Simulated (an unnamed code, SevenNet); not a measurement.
## Enthalpy of formation of zinc-blende ZnTe: levels of theory against measurement

Reference value: -0.61 eV/atom (measured, 298 K, no zero-point or thermal correction; as tabulated in Zhang et al. (2018), doi:10.1038/s41524-018-0065-z).

### Question
Put these levels in order of the enthalpy of formation that they give for zinc-blende ZnTe, smallest first: LDA (unnamed code), PBE0 (unnamed code), SevenNet-0.

### Answer
PBE0 (-0.627 eV/atom), SevenNet-0 (-0.491 eV/atom), LDA (-0.395 eV/atom)

Differences against the reference: SevenNet-0 +0.119 eV/atom, LDA +0.215 eV/atom, PBE0 -0.017 eV/atom.

The measured value isn't corrected to a static lattice, so vibrations enter the comparison.  Density-functional levels without +SOC have no spin–orbit coupling, which shifts binding energies of heavy elements. Each level is taken at its own relaxed cell. Cutoffs and k meshes differ between the levels. The unnamed code's density-functional and Hartree–Fock values are scalar-relativistic unless marked +SOC, with PAW data made under PBE.

Machine-learned potentials (SevenNet-0) are trained on DFT data: a solid inside that data is no test of them.

Differences are worked out from the printed values.
